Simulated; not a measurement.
## PBE against other levels and measurement: rock-salt NaBr

Programs: an electronic-structure code.

Task: For which of these properties of rock-salt NaBr does PBE miss the measurement, in which direction and by how much: lattice constant a, bulk modulus, band gap?

Result: PBE is well off the measurement for the lattice constant a (+1.86 %); bulk modulus (-14.2 %); band gap (-3.11 eV, at least halved by G0W0@PBE).

| property | PBE | LDA | HSE06 | G0W0@PBE | reference | PBE less reference |
|---|---|---|---|---|---|---|
| lattice constant a (Å) | 6.036 | 5.785 | 5.992 | – | 5.926 | +1.86 % |
| bulk modulus B0 (GPa) | 19.4 | 26.5 | 20.4 | – | 22.6 | -14.2 % |
| cohesive energy (eV/atom) | 2.81 | 3.19 | 2.84 | – | 3.03 | not scored |
| band gap (eV), at the measured cell, all with SOC | 3.99 (direct) | 3.61 | 5.19 | 6.59 | 7.1* | -3.11 eV |

A star marks values at room or unstated temperature without corrections; heat and zero-point motion as a rule enlarge cells and lower moduli and gaps.

Low-temperature values still hold zero-point motion unless their source removed it.

Called good within 0.30 % for the lattice constant a, 5.0 % for the bulk modulus.

Called well off beyond 0.83 % for the lattice constant a, 13.3 % for the bulk modulus, 1.24 eV for the band gap (bounds picked here from the quality of each reference).

Not scored: cohesive energy (spin–orbit coupling left out).

Free atoms are spin-polarised, in the lowest state found; at levels without +SOC their spin–orbit coupling is left out.

Differences are worked out from the printed values.

The references are measured values: lattice constant a low temperature, bulk modulus low temperature, cohesive energy corrected to a static lattice, band gap temperature unstated.

Unless a row names a cell, each level is at its own relaxed cell.

Density-functional gaps are differences of (generalised) Kohn–Sham levels.

Caveats: spin–orbit coupling enters as the shift of the gap found with a semilocal functional (G0W0@PBE+SOC). The program's density-functional and Hartree–Fock values are scalar-relativistic unless marked +SOC, with PAW data made under PBE.

References as tabulated in Doll and Stoll (1998), arXiv:cond-mat/9801031; Aguado et al. (1998), arXiv:cond-mat/9809176.
